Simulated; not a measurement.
# PH (triplet): PBE0, B3LYP over a scan of the distance P1–H2, aug-cc-pVDZ, part 2 of 3

Gaussian basis; aug-cc-pVDZ, all electrons in the functionals. The steps go on from the part before.

## 9. PBE0, 2.604 Å

File in.yaml:

```yaml
crystal:
  periodic: [false, false, false]
  atoms:
    - {symbol: P, position_ang: [0.000000, 0.000000, 0.000000]}
    - {symbol: H, position_ang: [0.000000, 0.000000, 2.604000]}
basis:
  gaussian: {orbitals: aug-cc-pVDZ}
magnetization: {spin_polarized: true, initial_magnetization: 2}
hamiltonian: {xc: {name: PBE0}}
output: {orbitals: {seedname: orbitals}}
```

Started as:

```console
$ dft run in.yaml --threads 1 --pin off --events-out ev --progress --plain --max-ram 2393MiB
```

Log (excerpt; [...] marks lines left out):

```text
Functional definition: PBE0
  name "PBE0"
  cite "Adamo & Barone, J. Chem. Phys. 110, 6158 (1999) doi:10.1063/1.478522"
  cite "Perdew, Burke & Ernzerhof, Phys. Rev. Lett. 77, 3865 (1996) doi:10.1103/PhysRevLett.77.3865"
  parent pbe
[...]
363 factors; integrals over basis functions are off by at most 8.1e-4 eV
[...]
mean field -9296.70574229 eV, -341.6476344958 hartree, gradient 2.1e-5 eV, S^2 2.688758; 3 other end points of the search recorded, 0 dependent functions left out
reference -9296.70579275 eV, -341.6476363499 hartree; 9, 7 occupied and 27, 29 virtual orbitals, 363 factors
Total energy: -9296.70579275 eV, -341.6476363499 hartree
```

Run time: 2.9 s. Hardware: 1 thread of Intel Xeon at 2.50GHz, shared host.

From the report: ⟨S²⟩ of the determinant 2.689 (pure triplet: 2.00). The determinant is far from a pure spin state, so its energy mixes those of several spin states (harmless only where they are near-degenerate, as at dissociation).

From 1.428 Å: +2.765 eV.

The fields below are evaluated on a grid from the run's orbitals.

Frontier orbitals at PBE0/aug-cc-pVDZ (alpha spin), with the share of their density that lies nearest to each atom:

| orbital | energy (eV) | lies on |
| --- | --- | --- |
| HOMO-1 | -7.65 | P1 98 % |
| HOMO | -7.65 | P1 98 % |
| LUMO | -2.15 | H2 83 %; P1 17 % |

ELF in a plane through or near 2 of the atoms.

Ten even steps from ' ' (0.00) to '@' (1.00):
```
                                                        
              ........                                  
          ..::::----::::..                              
        ..--==++++++==--::..        ..::::..            
      ..::==++******++==--....    ..--++++--..          
      ::==++####%%%%##**++--::..::==##@@@@%%==..        
    ..--++##%%%%%%%%%%##**==--..==%%@@@@@@@@%%==        
    ::==**##%%##==--++####++==::**@@@@@@@@@@@@##::      
    ::==**%%%%--::--..++##**==--%%@@@@@@@@@@@@%%--      
  ..::==##%%##::**%%--::##**++==%%@@@@@@@@@@@@%%--      
  ..::==##%%##::**%%==::##**++==%%@@@@@@@@@@@@%%==      
    ::==**%%%%--::==..==##**==--%%@@@@@@@@@@@@%%--      
    ::==**##%%##==--==####++==::**@@@@@@@@@@@@**::      
    ..--++##%%%%%%%%%%##**==--..==%%@@@@@@@@%%==        
      ::==++####%%%%##**++--::....==##@@@@%%==..        
      ..::==++******++==--....    ..--++++--            
        ..--==++++++==--::..        ::--::..            
          ..::::----::::..                              
              ........                                  
                                                        
```
The map spans 7.8 Å across and 5.2 Å up, centred on the molecule. Atoms in the plane (x, y in Å): P1 (-1.3, 0.0), H2 (1.3, 0.0).

log10 of the density (e/Å³) in the same plane.

Ten even steps from ' ' (-4.0) to '@' (1.8):
```
        ......::::::::::........                        
    ....::::::::------::::::::............              
  ....::::------------------::::::::::::......          
  ..::::----============----------::::::::::....        
....::------==============--------------::::::....      
..::::--====++++++++++++========--====------::::..      
..::----==++++++******++++================----::::..    
..::--====++************++++++==++++++++++==----::..    
::::--==++++****%%%%##****++++++++******++====--::....  
::::--==++++**##@@@@%%****++++++++******++++==--::....  
::::--==++++**##@@@@%%****++++++++******++++==--::....  
::::--==++++****##%%##****++++++++******++====--::....  
..::--====++************++++++==++++++++++==----::..    
..::----==++++********++++================----::::..    
..::::--====++++++++++++========--====------::::..      
....::------==============--------------::::::....      
  ..::::----============----------::::::::::....        
  ....::::------------------::::::::::::......          
    ....::::::::----::::::::::............              
        ......::::::::::........                        
```
The map spans 7.8 Å across and 5.2 Å up, centred on the molecule. Atoms in the plane (x, y in Å): P1 (-1.3, 0.0), H2 (1.3, 0.0).

On the surface of density 0.002 e/bohr³ the electrostatic potential runs from -0.06 to 0.61 V.

The spin density lies nearest to P1 76 %; H2 24 % (beta excess).

## 10. PBE0, 3.193 Å

in.yaml, as its differences from that of step 9:

```diff
@@ -4,3 +4,3 @@
     - {symbol: P, position_ang: [0.000000, 0.000000, 0.000000]}
-    - {symbol: H, position_ang: [0.000000, 0.000000, 2.604000]}
+    - {symbol: H, position_ang: [0.000000, 0.000000, 3.193000]}
 basis:
```

Same command.

Log (excerpt; [...] marks lines left out):

```text
Functional definition: PBE0
  name "PBE0"
  cite "Adamo & Barone, J. Chem. Phys. 110, 6158 (1999) doi:10.1063/1.478522"
  cite "Perdew, Burke & Ernzerhof, Phys. Rev. Lett. 77, 3865 (1996) doi:10.1103/PhysRevLett.77.3865"
  parent pbe
[...]
363 factors; integrals over basis functions are off by at most 9.5e-4 eV
[...]
mean field -9296.41892688 eV, -341.6370942237 hartree, gradient 5.7e-5 eV, S^2 2.943344; 3 other end points of the search recorded, 0 dependent functions left out
reference -9296.41898080 eV, -341.6370962052 hartree; 9, 7 occupied and 27, 29 virtual orbitals, 363 factors
Total energy: -9296.41898080 eV, -341.6370962052 hartree
```

It took 3.6 s on 1 thread of Intel Xeon at 2.50GHz, shared host.

From the report: ⟨S²⟩ of the determinant 2.943 (pure triplet: 2.00). The determinant is far from a pure spin state, so its energy mixes those of several spin states (harmless only where they are near-degenerate, as at dissociation).

From 1.428 Å: +3.052 eV.

Orbitals, density, ELF and potential are computed afterwards from the orbital file.

Frontier orbitals at PBE0/aug-cc-pVDZ (alpha spin), with the share of their density that lies nearest to each atom:

| orbital | energy (eV) | lies on |
| --- | --- | --- |
| HOMO | -7.56 | P1 99 % |
| LUMO | -1.33 | H2 92 %; P1 8 % |

ELF in a plane through or near 2 of the atoms.

Values, 10 rows by 14 columns:
```
0.00 0.00 0.00 0.02 0.04 0.03 0.01 0.00 0.00 0.00 0.00 0.00 0.00 0.00
0.00 0.01 0.08 0.26 0.33 0.27 0.13 0.01 0.00 0.03 0.03 0.00 0.00 0.00
0.00 0.05 0.26 0.56 0.66 0.59 0.36 0.03 0.03 0.50 0.63 0.22 0.00 0.00
0.01 0.18 0.55 0.83 0.82 0.83 0.69 0.08 0.28 0.99 1.00 0.96 0.05 0.00
0.02 0.29 0.71 0.57 0.35 0.26 0.81 0.11 0.84 1.00 1.00 1.00 0.33 0.00
0.03 0.31 0.73 0.36 0.76 0.27 0.82 0.11 0.91 1.00 1.00 1.00 0.43 0.00
0.02 0.24 0.65 0.81 0.32 0.65 0.78 0.09 0.60 1.00 1.00 1.00 0.17 0.00
0.00 0.11 0.41 0.74 0.80 0.76 0.54 0.05 0.09 0.89 0.97 0.70 0.01 0.00
0.00 0.03 0.19 0.46 0.55 0.49 0.27 0.02 0.01 0.28 0.38 0.07 0.00 0.00
0.00 0.00 0.02 0.10 0.14 0.11 0.04 0.00 0.00 0.00 0.00 0.00 0.00 0.00
```
The map spans 8.4 Å across and 5.2 Å up, centred on the molecule. Atoms in the plane (x, y in Å): P1 (-1.6, 0.0), H2 (1.6, 0.0).

log10 of the density (e/Å³) in the same plane.

Ten even steps from ' ' (-4.0) to '@' (1.9):
```
        ....::::::::::::....                            
    ....::::::::----::::::::..............              
  ....::::----------------::::................          
  ..::::----============----::::::::::::::::::..        
....::::--================----::::::----::::::....      
..::::----==++++++++++++====----------------::::..      
..::----==++++******++++++==----============--::....    
::::--====++************++========++++++++====--::..    
::::--==++****##%%%%****++++======++****++++==--::....  
::::--==++****%%@@@@##**++++====++++******++==--::....  
::::--==++****%%@@@@##**++++====++++******++==--::....  
::::--==++****##%%##****++++======++****++++==--::....  
::::--====++************++========++++++++====--::..    
..::----==++++******++++++==----============--::....    
..::::----==++++++++++++====----------------::::..      
....::::--==============------::::::----::::::....      
  ..::::----============----::::::::::::::::::..        
  ....::::----------------::::................          
    ....::::::::----::::::::..............              
        ....::::::::::......                            
```
The map spans 8.4 Å across and 5.2 Å up, centred on the molecule. Atoms in the plane (x, y in Å): P1 (-1.6, 0.0), H2 (1.6, 0.0).

On the surface of density 0.002 e/bohr³ the electrostatic potential runs from 0.13 to 0.54 V.

The spin density lies nearest to P1 75 %; H2 25 % (beta excess).

## 11. PBE0, 3.818 Å

File in.yaml:

```yaml
crystal:
  periodic: [false, false, false]
  atoms:
    - {symbol: P, position_ang: [0.000000, 0.000000, 0.000000]}
    - {symbol: H, position_ang: [0.000000, 0.000000, 3.818000]}
basis:
  gaussian: {orbitals: aug-cc-pVDZ}
magnetization: {spin_polarized: true, initial_magnetization: 2}
hamiltonian: {xc: {name: PBE0}}
output: {forces: true, orbitals: {seedname: orbitals}}
```

Same command.

Log (excerpt; [...] marks lines left out):

```text
Functional definition: PBE0
  name "PBE0"
  cite "Adamo & Barone, J. Chem. Phys. 110, 6158 (1999) doi:10.1063/1.478522"
  cite "Perdew, Burke & Ernzerhof, Phys. Rev. Lett. 77, 3865 (1996) doi:10.1103/PhysRevLett.77.3865"
  parent pbe
[...]
363 factors; integrals over basis functions are off by at most 8.1e-4 eV
[...]
mean field -9296.36039859 eV, -341.6349433487 hartree, gradient 8.0e-5 eV, S^2 2.990800; 0 other end points of the search recorded, 0 dependent functions left out
[...]
reference -9296.36045670 eV, -341.6349454844 hartree; 9, 7 occupied and 27, 29 virtual orbitals, 363 factors
Total energy: -9296.36045670 eV, -341.6349454844 hartree
Atom 0 at     0.000000     0.000000     0.000000 Å, force     0.000000    -0.000000     0.036868 eV/Å
Atom 1 at     0.000000     0.000000     3.818000 Å, force    -0.000000    -0.000000    -0.036868 eV/Å
Dipole moment:     0.000000    -0.000000    -0.000709 e Å
```

Run time: 1.4 s. Hardware: 1 thread of Intel Xeon at 2.50GHz, shared host.

From the report: ⟨S²⟩ of the determinant 2.991 (pure triplet: 2.00). The determinant is far from a pure spin state, so its energy mixes those of several spin states (harmless only where they are near-degenerate, as at dissociation).

From 1.428 Å: +3.110 eV.

Orbitals, density, ELF and potential are computed afterwards from the orbital file.

Frontier orbitals at PBE0/aug-cc-pVDZ (alpha spin), with the share of their density that lies nearest to each atom:

| orbital | energy (eV) | lies on |
| --- | --- | --- |
| HOMO | -7.55 | P1 100 % |
| LUMO | -0.40 | H2 84 %; P1 16 % |

ELF in a plane through or near 2 of the atoms.

Values, 10 rows by 14 columns:
```
0.00 0.00 0.00 0.03 0.04 0.02 0.00 0.00 0.00 0.00 0.00 0.00 0.00 0.00
0.00 0.01 0.11 0.28 0.33 0.24 0.06 0.00 0.00 0.03 0.04 0.00 0.00 0.00
0.00 0.08 0.32 0.59 0.66 0.53 0.20 0.01 0.03 0.52 0.70 0.21 0.00 0.00
0.01 0.26 0.63 0.84 0.82 0.81 0.46 0.04 0.29 0.99 1.00 0.95 0.17 0.00
0.03 0.40 0.78 0.38 0.33 0.67 0.64 0.06 0.58 1.00 1.00 1.00 0.69 0.00
0.03 0.43 0.79 0.18 0.80 0.46 0.67 0.06 0.63 1.00 1.00 1.00 0.78 0.00
0.02 0.34 0.72 0.75 0.32 0.82 0.57 0.05 0.47 1.00 1.00 0.99 0.45 0.00
0.00 0.17 0.48 0.76 0.80 0.71 0.33 0.02 0.11 0.91 0.98 0.67 0.04 0.00
0.00 0.05 0.24 0.49 0.55 0.43 0.14 0.01 0.01 0.29 0.44 0.08 0.00 0.00
0.00 0.00 0.03 0.11 0.14 0.09 0.01 0.00 0.00 0.00 0.00 0.00 0.00 0.00
```
The map spans 9.0 Å across and 5.2 Å up, centred on the molecule. Atoms in the plane (x, y in Å): P1 (-1.9, 0.0), H2 (1.9, 0.0).

On the surface of density 0.002 e/bohr³ the electrostatic potential runs from 0.20 to 0.51 V.

The spin density lies nearest to P1 75 %; H2 25 % (beta excess).

## 12. PBE0, 4.777 Å

File in.yaml:

```yaml
crystal:
  periodic: [false, false, false]
  atoms:
    - {symbol: P, position_ang: [0.000000, 0.000000, 0.000000]}
    - {symbol: H, position_ang: [0.000000, 0.000000, 4.777000]}
basis:
  gaussian: {orbitals: aug-cc-pVDZ}
magnetization: {spin_polarized: true, initial_magnetization: 2}
hamiltonian: {xc: {name: PBE0}}
output: {orbitals: {seedname: orbitals}}
```

Launched as before.

Log (excerpt; [...] marks lines left out):

```text
Functional definition: PBE0
  name "PBE0"
  cite "Adamo & Barone, J. Chem. Phys. 110, 6158 (1999) doi:10.1063/1.478522"
  cite "Perdew, Burke & Ernzerhof, Phys. Rev. Lett. 77, 3865 (1996) doi:10.1103/PhysRevLett.77.3865"
  parent pbe
[...]
363 factors; integrals over basis functions are off by at most 6.0e-4 eV
[...]
mean field -9296.34723437 eV, -341.6344595725 hartree, gradient 5.7e-5 eV, S^2 2.999667; 0 other end points of the search recorded, 0 dependent functions left out
reference -9296.34729864 eV, -341.6344619343 hartree; 9, 7 occupied and 27, 29 virtual orbitals, 363 factors
Total energy: -9296.34729864 eV, -341.6344619343 hartree
```

It took 1.7 s on 1 thread of Intel Xeon at 2.50GHz, shared host.

From the report: ⟨S²⟩ of the determinant 3.000 (pure triplet: 2.00). The determinant is far from a pure spin state, so its energy mixes those of several spin states (harmless only where they are near-degenerate, as at dissociation).

From 1.428 Å: +3.123 eV.

## 13. B3LYP, 1.148 Å

File in.yaml:

```yaml
crystal:
  periodic: [false, false, false]
  atoms:
    - {symbol: P, position_ang: [0.000000, 0.000000, 0.000000]}
    - {symbol: H, position_ang: [0.000000, 0.000000, 1.148000]}
basis:
  gaussian: {orbitals: aug-cc-pVDZ}
magnetization: {spin_polarized: true, initial_magnetization: 2}
hamiltonian: {xc: {name: B3LYP}}
```

The command is unchanged.

Log (excerpt; [...] marks lines left out):

```text
Functional definition: B3LYP
  name "B3LYP"
  cite "Stephens, Devlin, Chabalowski & Frisch, J. Phys. Chem. 98, 11623 (1994) doi:10.1021/j100096a001"
  cite "Becke, Phys. Rev. A 38, 3098 (1988) doi:10.1103/PhysRevA.38.3098"
  cite "Lee, Yang & Parr, Phys. Rev. B 37, 785 (1988) doi:10.1103/PhysRevB.37.785"
  cite "Vosko, Wilk & Nusair, Can. J. Phys. 58, 1200 (1980) doi:10.1139/p80-159"
[...]
365 factors; integrals over basis functions are off by at most 2.7e-4 eV
[...]
mean field -9302.13675336 eV, -341.8472204714 hartree, gradient 6.1e-5 eV, S^2 2.005587; 0 other end points of the search recorded, 0 dependent functions left out
reference -9302.13695548 eV, -341.8472278991 hartree; 9, 7 occupied and 27, 29 virtual orbitals, 365 factors
Total energy: -9302.13695548 eV, -341.8472278991 hartree
```

Wall time 1.2 s (1 thread of Intel Xeon at 2.50GHz, shared host).

From the report: ⟨S²⟩ of the determinant 2.006 (pure triplet: 2.00).

## 14. B3LYP, 1.303 Å

in.yaml, as its differences from that of step 13:

```diff
@@ -4,3 +4,3 @@
     - {symbol: P, position_ang: [0.000000, 0.000000, 0.000000]}
-    - {symbol: H, position_ang: [0.000000, 0.000000, 1.148000]}
+    - {symbol: H, position_ang: [0.000000, 0.000000, 1.303000]}
 basis:
```

Launched as before.

Log (excerpt; [...] marks lines left out):

```text
Functional definition: B3LYP
  name "B3LYP"
  cite "Stephens, Devlin, Chabalowski & Frisch, J. Phys. Chem. 98, 11623 (1994) doi:10.1021/j100096a001"
  cite "Becke, Phys. Rev. A 38, 3098 (1988) doi:10.1103/PhysRevA.38.3098"
  cite "Lee, Yang & Parr, Phys. Rev. B 37, 785 (1988) doi:10.1103/PhysRevB.37.785"
  cite "Vosko, Wilk & Nusair, Can. J. Phys. 58, 1200 (1980) doi:10.1139/p80-159"
[...]
365 factors; integrals over basis functions are off by at most 6.5e-4 eV
[...]
mean field -9303.30877614 eV, -341.8902915140 hartree, gradient 1.6e-5 eV, S^2 2.005550; 0 other end points of the search recorded, 0 dependent functions left out
reference -9303.30898177 eV, -341.8902990707 hartree; 9, 7 occupied and 27, 29 virtual orbitals, 365 factors
Total energy: -9303.30898177 eV, -341.8902990707 hartree
```

Run time: 1.4 s. Hardware: 1 thread of Intel Xeon at 2.50GHz, shared host.

From the report: ⟨S²⟩ of the determinant 2.006 (pure triplet: 2.00).

[end of part 2 of 3]
